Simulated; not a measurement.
## Γ–Γ gap of rock-salt ScN: levels of theory against measurement

Reference value: 3.75 eV (measured, temperature not stated, no zero-point or thermal correction, not to be confused with the smaller direct gap at X, about 2.15 eV; as tabulated in Mu et al. (2021), arXiv:2105.07323).

```json
[
 {"level (code)": "revPBE", "value (eV)": "2.43", "cell (Å³/atom)": "11.67"},
 {"level (code)": "rVV10", "value (eV)": "2.37", "cell (Å³/atom)": "11.62"},
 {"level (code)": "r²SCAN-D4", "value (eV)": "2.83", "cell (Å³/atom)": "11.27"},
 {"level (code)": "r²SCAN0", "value (eV)": "4.73", "cell (Å³/atom)": "11.40"},
 {"level (code)": "Hartree–Fock", "value (eV)": "…", "cell (Å³/atom)": "11.40"}
]
```

Question: Complete the blanks.

Answer: 
- Hartree–Fock, value (eV): 11.72

Differences against the reference: revPBE -1.32 eV, rVV10 -1.38 eV, r²SCAN-D4 -0.92 eV, r²SCAN0 +0.98 eV, Hartree–Fock +7.97 eV.

The levels aren't ranked against this reference.

Semilocal Kohn–Sham gaps run low as a rule, and all computed gaps are for a static lattice, while measured ones hold electron–phonon shifts unless said otherwise.  Values are at the level's own equilibrium cell; r²SCAN0 at the measured cell; Hartree–Fock at the measured cell. Cutoffs and k meshes differ between the levels. The program's density-functional and Hartree–Fock values are scalar-relativistic unless marked +SOC, with PAW data made under PBE.

Differences are worked out from the printed values.
